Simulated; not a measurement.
Data sheet: AlN (DFT)

AlN:
```
CELL_PARAMETERS angstrom
      0.00000     2.17113     2.17113
      2.17113     0.00000     2.17113
      2.17113     2.17113     0.00000
ATOMIC_POSITIONS crystal
  Al 0.00000 0.00000 0.00000
  N  0.25000 0.25000 0.25000
```

Space group F-43m (No. 216), zinc blende; conventional cell a = 4.3423 Å, b = 4.3423 Å, c = 4.3423 Å, α = 90.00°, β = 90.00°, γ = 90.00°.

Method: LDA (plane waves, PAW). Structure relaxed to zero pressure with the same functional. Other levels are named where they apply.

**Cell and energy**

- Volume per atom = 10.23 Å³
- Density = 3.33 g/cm³
- Formation energy from the elements (no fitted shifts) = -1.65 eV/atom

**Electronic structure**

* **Band gap**: 3.25 eV (indirect)
* **Valence-band maximum**: at Γ
* **Conduction-band minimum**: at X (3 equivalent valleys)
* **Smallest direct gap on the standard path**: 4.39 eV
* **Electron effective mass**: 0.32, 0.32, 0.52 mₑ (principal values)
* **Hole effective mass, band 1 of 3 at the edge**: 1.4 along [100], 4.4 along [111] (mₑ)
* **Hole effective mass, band 2 of 3 at the edge**: 1.4 along [100], 1.4 along [110], 4.4 along [111] (mₑ)
* **Hole effective mass, band 3 of 3 at the edge**: 0.33 along [100], 0.27 along [110], 0.25 along [111] (mₑ)

**Mechanics**

* **Bulk modulus (Birch–Murnaghan fit)**: 210 GPa
* **Pressure derivative B′**: 3.9
* **Elastic constants (relaxed ions, GPa)**: C11 = 299, C12 = 165, C44 = 187
* **Mechanical stability**: stable (all eigenvalues of C positive)
* **Hill bulk and shear moduli**: 210 and 124 GPa
* **Young's modulus**: 311 GPa
* **Poisson's ratio**: 0.25
* **Debye temperature from the elastic constants**: 930 K
* **Piezoelectric stress constants (proper, relaxed ions, C/m²)**: e14 = e25 = e36 = 0.62

**Dielectric response**

Electronic dielectric constant ε∞ (DFPT): 4.54
Static dielectric constant ε0 (ions relaxed, cell fixed): 8.37
Born charges (a third of the trace): Al +2.55, N -2.55 e

**Phonons**

* **Highest zone-centre frequency (without LO–TO term)**: 664 cm^-1
* **Zone-centre stability**: no imaginary mode at Γ
* **Dynamical stability on the path**: stable (no imaginary branch)
* **Zero-point energy**: 98.0 meV/atom
* **Vibrational entropy at 300 K**: 10.2 J/(K·mol of atoms)

Measured values beside these (the calculation is for a static lattice, so differences also hold thermal and zero-point effects unless the basis says static lattice):

| quantity | measured | LDA | basis and source |
|---|---|---|---|
| gap (eV) | 5.34 | 3.25 | temperature not stated; as given in Daiki Deguchi, Kazunori Sato, Hiori Kino et al., Japanese Journal of Applied Physics (2016), arXiv:1512.06930 |

The cell was relaxed with LDA under the symmetry of its start. Signs of piezoelectric constants follow the polarity of the cell as given. The references are the lowest solids computed at this level, not always the standard phases (solids in place of the gases).

Potentials: the later of the program's two PAW sets.
